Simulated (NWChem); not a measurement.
# C3H3N (SMILES C=CC#N): levels of theory compared

Aim: a comparison of 6 runs (HF/STO-3G, HF/3-21G, B3LYP/6-31G*, PBE0/6-311+G**, CCSD(T)/6-311+G**) of C3H3N. 

The calculation is run with NWChem 7.3.0.

11 further runs of the same task are left out: 11 set aside as unsound or not needed. Runs told in other sessions of the task aren't counted.

**Experimental background.**

Vinyl cyanide (C₃H₃N), free molecule: rotational constants, level spacings and dipole moment

Q: What are the rotational constants of the ground vibrational state?
A: For the main isotopologue in the gas, rotational spectroscopy gives A = 49850.69655 ± 0.00043 MHz, B = 4971.212565 ± 0.000037 MHz and C = 4513.828516 ± 0.000039 MHz, quoted from earlier work [1]. These constants include zero-point motion, whose effect is far larger than the stated uncertainties. A calculated equilibrium geometry therefore needs a vibrational correction before the comparison means anything at this precision.

Q: How do the constants change when the molecule vibrates?
A: Coupled fits to laboratory spectra, largely broadband and taken at room temperature, show shifts in both directions [1]. In the ν₁₀ state all three constants fall, to A = 49550.03 ± 0.63, B = 4965.6692 ± 0.0098 and C = 4509.6228 ± 0.0013 MHz [1]. In the combination state ν₁₁ + ν₁₅ they rise, to 49890.72 ± 0.61, 4992.6723 ± 0.0070 and 4531.6029 ± 0.0013 MHz [1]. The largest changes are in A, which is 51864.336 ± 0.036 MHz in 2ν₁₅ but 47990.329 ± 0.047 MHz in 3ν₁₁ [1]. The ν₁₄ state lies between these two, at 50344.872 ± 0.021 MHz [1].

Q: Which vibrational energies are known from the same spectra?
A: Perturbations in the rotational spectrum fix the spacings between interacting levels very closely. The ν₁₁ + ν₁₅ level lies 2.391494 ± 0.000005 cm⁻¹ above ν₁₀, and 2ν₁₁ + ν₁₅ lies 6.44502 ± 0.00003 cm⁻¹ above ν₁₀ + ν₁₁ [1]. Above 2ν₁₅, ν₁₄ follows at 18.31812 ± 0.00002 cm⁻¹ and 3ν₁₁ at 23.16415 ± 0.00003 cm⁻¹ [1]. These are differences between anharmonic levels, not fundamental frequencies. Harmonic calculations can easily err by more than the smaller gaps, and may even reverse the order of the levels.

Q: What is the dipole moment?
A: The larger component, μₐ, is 3.815 ± 0.012 D from earlier laboratory work [2]. The smaller one, μ_b, is less settled: laboratory determinations quoted from 1985 and 2011 gave 0.894 ± 0.068 D and 0.687 ± 0.008 D [2]. Relative intensities of a-type and b-type lines from the cold interstellar cloud TMC-1 give 0.80 ± 0.03 D, with μₐ held at the laboratory value [2].

Q: Which value of μ_b suits a comparison best?
A: The astronomical study finds that the previously derived μ_b cannot reproduce its b-type intensities [2]. Its own result lies between the 1985 and 2011 values, and differs from the 2011 one by more than the combined uncertainties. Until the disagreement is resolved, a calculated μ_b is better set against the range of these three values than against the one with the smallest stated error.

Sources

[1] "Laboratory Characterization and Astrophysical Detection of Vibrationally Excited States of Vinyl Cyanide in Orion-KL" (2014, arXiv:1407.4363)
[2] "CN and CCH derivatives of ethylene and ethane: Confirmation of the detection of CH$_3$CH$_2$CCH in TMC-1" (2024, arXiv:2404.07585)

This is context; the session makes no direct comparison.

## Step 1: Starting point

C3H3N: 7 atoms, total charge 0, spin state singlet. SMILES: `C=CC#N`. One bond was lengthened or shortened from a relaxed shape.

Bond lengths: C1–C2 1.728 Å, C2–C3 1.423 Å, C3–N4 1.152 Å, C1–H5 1.083 Å, C1–H6 1.083 Å, C2–H7 1.085 Å. Angles: C1–C2–C3 122.7°, C2–C3–N4 178.9°, C1–C2–H7 121.5°, C3–C2–H7 115.8°, C2–C1–H5 121.6°, C2–C1–H6 120.6°, H5–C1–H6 117.9°.

## Step 2: The energy at HF/STO-3G (run 1)

The input, c3h3n.nw:

```
start c3h3n
title "C3H3N hf"
memory stack 880 mb heap 220 mb global 1100 mb
geometry noautosym nocenter noautoz
 C    -0.814541    1.046829   -0.542533
 C     0.371580    0.105220    0.289410
 C     0.413320   -1.315880    0.218830
 N     0.465120   -2.465750    0.175380
 H    -1.578331    0.583969   -1.155273
 H    -0.814201    2.126689   -0.464483
 H     1.135950    0.570750    0.902750
end
basis spherical bse
 * library STO-3G
end
scf
 thresh 1e-08
 maxiter 80
end
task scf
```

Command:

```console
$ nwchem c3h3n.nw > c3h3n.out
```

Log:

```text
[...]
  functions       =    23
[...]
  wavefunction    = RHF
[...]
         Total SCF energy =   -167.483987540095
      One-electron energy =   -394.555254647201
      Two-electron energy =    142.492648735945
 Nuclear repulsion energy =     84.578618371161
        Time for solution =      0.6s
[...]
```

Wall time 1.2 s (1 thread of Intel Xeon 6975P-C (Granite Rapids), shared host); peak memory 0.096 GiB.

## Step 3: The energy at HF/3-21G (run 2)

The input, run.py:

```python
from ase import Atoms
from ase.calculators.nwchem import NWChem

mol = Atoms(['C', 'C', 'C', 'N', 'H', 'H', 'H'], positions=[
    [-0.814541, 1.046829, -0.542533],
    [0.371580, 0.105220, 0.289410],
    [0.413320, -1.315880, 0.218830],
    [0.465120, -2.465750, 0.175380],
    [-1.578331, 0.583969, -1.155273],
    [-0.814201, 2.126689, -0.464483],
    [1.135950, 0.570750, 0.902750],
])

calc = NWChem(
    label='c3h3n',
    theory='scf',
    memory='2200 mb',
    basis='3-21G',
    basispar='spherical bse',
    scf={'nopen': '0', 'rhf': None, 'thresh': '1e-08', 'maxiter': '80', 'print': 'low'},
    task='energy',
)
mol.calc = calc

e = mol.get_potential_energy()
print(f"E = {e:.6f} eV")
```

Command:

```console
$ export ASE_NWCHEM_COMMAND="nwchem PREFIX.nwi > PREFIX.nwo"
$ python run.py
```

Log:

```text
E = -4590.825246 eV
```

The calculator wrote c3h3n.nwi:

```
title "c3h3n"

permanent_dir c3h3n

scratch_dir c3h3n

start c3h3n

geometry units angstrom nocenter noautosym noautoz
  C  -8.1454099999999996e-01 1.0468290000000000e+00 -5.4253300000000004e-01
  C  3.7158000000000002e-01 1.0521999999999999e-01 2.8941000000000000e-01
  C  4.1332000000000002e-01 -1.3158799999999999e+00 2.1883000000000000e-01
  N  4.6511999999999998e-01 -2.4657499999999999e+00 1.7538000000000001e-01
  H  -1.5783309999999999e+00 5.8396899999999996e-01 -1.1552730000000000e+00
  H  -8.1420099999999995e-01 2.1266889999999998e+00 -4.6448299999999998e-01
  H  1.1359500000000000e+00 5.7074999999999998e-01 9.0275000000000005e-01
end

memory 2200 mb

basis spherical bse noprint
   * library 3-21G
end

scf
  nopen 0
  rhf
  thresh 1e-08
  maxiter 80
  print low
end

task scf energy
```

c3h3n.nwo:

```text
Northwest Computational Chemistry Package (NWChem) 7.3.0
             --------------------------------------------------------

           Job information
           ---------------

    nwchem branch   = 7.3.0
    use scalapack   = T
    input           = c3h3n.nwi
    prefix          = c3h3n.
    data base       = c3h3n/c3h3n.db
    status          = startup
    nproc           =        1

           Memory information
           ------------------

[... 5 lines left out ...]
    hardfail = no
[... 40 lines left out ...]
            Nuclear Dipole moment (a.u.)
[... 60 lines left out ...]
 Forming initial guess at       0.0s

 Starting SCF solution at       0.0s

       Final RHF  results
       ------------------

         Total SCF energy =   -168.709717373996
      One-electron energy =   -394.157622417970
      Two-electron energy =    140.869286672813
 Nuclear repulsion energy =     84.578618371161

        Time for solution =      0.7s

 Task  times  cpu:        0.7s     wall:        0.7s
 Total times  cpu:        0.7s     wall:        0.7s
```

Wall time 1.7 s (1 thread of Intel Xeon 6975P-C (Granite Rapids), shared host); peak memory 0.095 GiB.

Runs 3 to 4 aren't shown in full; the table further down has their settings and results.

## Step 4: A single-point energy at PBE0/6-311+G(d,p) (run 5)

The input, input.nw:

```
start input
title "C3H3N"
memory stack 880 mb heap 220 mb global 1100 mb

geometry noautosym nocenter noautoz
   C    -0.814541    1.046829   -0.542533
   C     0.371580    0.105220    0.289410
   C     0.413320   -1.315880    0.218830
   N     0.465120   -2.465750    0.175380
   H    -1.578331    0.583969   -1.155273
   H    -0.814201    2.126689   -0.464483
   H     1.135950    0.570750    0.902750
end

basis spherical bse
   * library 6-311+G**
end

dft
   xc pbe0
   grid fine
   convergence energy 1e-08
   iterations 100
   mulliken
end

task dft energy
```

Command:

```console
$ nwchem input.nw > input.out
```

Log:

```text
[...]
          Wavefunction type:  closed shell.
          No. of atoms     :     7
          No. of electrons :    28
[...]
          Charge           :     0
          Spin multiplicity:     1
[...]
          AO basis - number of functions:   106
[...]
              XC Information
              --------------
                         PBE0 Method XC Functional
                     Hartree-Fock (Exact) Exchange  0.250
          PerdewBurkeErnzerhof Exchange Functional  0.750
            Perdew 1991 LDA Correlation Functional  1.000 local
           PerdewBurkeErnz. Correlation Functional  1.000 non-local
[...]
 d= 0,ls=0.0,diis     1   -170.4647439653 -2.55D+02  1.52D-02  8.32D-01     1.7
[...]
 d= 0,ls=0.0,diis    12   -170.5746057971 -5.53D-09  3.40D-07  1.12D-09    15.6
         Total DFT energy =     -170.574605797058
      One electron energy =     -396.071481230156
           Coulomb energy =      164.720079171080
    Exchange-Corr. energy =      -23.801822109144
 Nuclear repulsion energy =       84.578618371161
[...]
      Total Density - Mulliken Population Analysis
     ---------------------------------------------
    Atom       Charge   Shell Charges
 -----------   ------   -------------------------------------------------------
    1 C    6     6.34   1.10  0.89  0.56  0.78  1.36  0.59  0.92  0.04  0.08  0.02
    2 C    6     5.89   1.10  0.89  0.57  0.76  1.43  0.58  0.88 -0.40  0.04  0.04
    3 C    6     6.07   1.10  0.88  0.65  0.79  1.39  0.32  0.48  0.18  0.20  0.07
    4 N    7     7.30   1.10  0.90  0.73  0.94  1.61  1.00  1.00  0.06 -0.05  0.04
    5 H    1     0.80   0.27  0.47  0.04  0.03
    6 H    1     0.80   0.27  0.48  0.03  0.03
    7 H    1     0.79   0.26  0.47  0.03  0.03
[...]
```

Run time: 16 s. Hardware: 1 thread of Intel Xeon 6975P-C (Granite Rapids), shared host; peak memory 0.11 GiB.

## Step 5: A single-point energy at CCSD(T)/6-311+G(d,p) (run 6)

The input, c3h3n.nw:

```
echo
start c3h3n
memory 2200 mb

geometry units angstrom noautosym nocenter noautoz
   C    -0.814541    1.046829   -0.542533
   C     0.371580    0.105220    0.289410
   C     0.413320   -1.315880    0.218830
   N     0.465120   -2.465750    0.175380
   H    -1.578331    0.583969   -1.155273
   H    -0.814201    2.126689   -0.464483
   H     1.135950    0.570750    0.902750
end

basis spherical bse
   * library 6-311+G**
end

scf
   thresh 1e-08
   maxiter 80
end

ccsd
   freeze core 4
   maxiter 60
end

task ccsd(t) energy
```

Command:

```console
$ nwchem c3h3n.nw > c3h3n.out
```

Log:

```text
[...]
  functions       =   106
[...]
  wavefunction    = RHF
[...]
         Total SCF energy =   -169.699790769138
      One-electron energy =   -395.444910884979
      Two-electron energy =    141.166501744680
 Nuclear repulsion energy =     84.578618371161
        Time for solution =     16.6s
[...]
 Total MP2 energy:           -170.300575679306377
[...]
             energy      energy      error      ampl     ampl      Block
                                                time     time      time
[...]
 Total CCSD energy:           -170.319072670265115
[...]
 Total CCSD+T(CCSD) energy:           -170.357445346303251
[...]
 Total CCSD(T) energy:                -170.355247140403577
[...]
```

It took 2.7 min on 1 thread of Intel Xeon 6975P-C (Granite Rapids), shared host; peak memory 0.33 GiB.

## Step 6: The series

```tsv
run	level	iteration cap	module	energy (Eh)	dipole moment (D) of the reference	HOMO energy (eV)	LUMO energy (eV)	wall time
1	HF/STO-3G	80	scf	-167.483988	3.71	-6.69	3.81	1.2 s
2	HF/3-21G	80	scf	-168.709717	–	–	–	1.7 s
3	B3LYP/6-31G* (spherical functions)	100	dft	-170.739561	4.02	-6.87	-2.93	15 s
4	B3LYP/6-31G* (Cartesian functions)	100	dft	-170.743804	4.02	-6.87	-2.93	16 s
5	PBE0/6-311+G**	100	dft	-170.574606	4.16	-7.47	-3.24	16 s
6	CCSD(T)/6-311+G**	80	ccsd(t)	-170.355247	–	-9.26	0.18	2.7 min
```

## Step 7: Outcome

```
                                          quantity          value
                               run 6: total energy  -170.35525 Eh
        run 6: HOMO energy (Hartree–Fock orbitals)       -9.26 eV
        run 6: LUMO energy (Hartree–Fock orbitals)        0.18 eV
      run 6: HOMO–LUMO gap (Hartree–Fock orbitals)        9.45 eV
run 6: correlation energy (4 core orbitals frozen)     -655.5 mEh
                             run 6: (T) correction     -36.17 mEh
```

**Reading.** Over runs 1, 3, 4, 5 the dipole moment (its size) runs from 3.71 D (HF/STO-3G) to 4.16 D (PBE0/6-311+G**). The two ends differ in method and basis. Over runs 1, 3, 4, 5 the HOMO–LUMO gap runs from 3.94 eV (B3LYP/6-31G*) to 10.50 eV (HF/STO-3G). Totals of different functionals can't be ranked against each other. In run 1 the basis is minimal, so the values are rough. All runs together took 3.6 min, the longest 2.7 min.
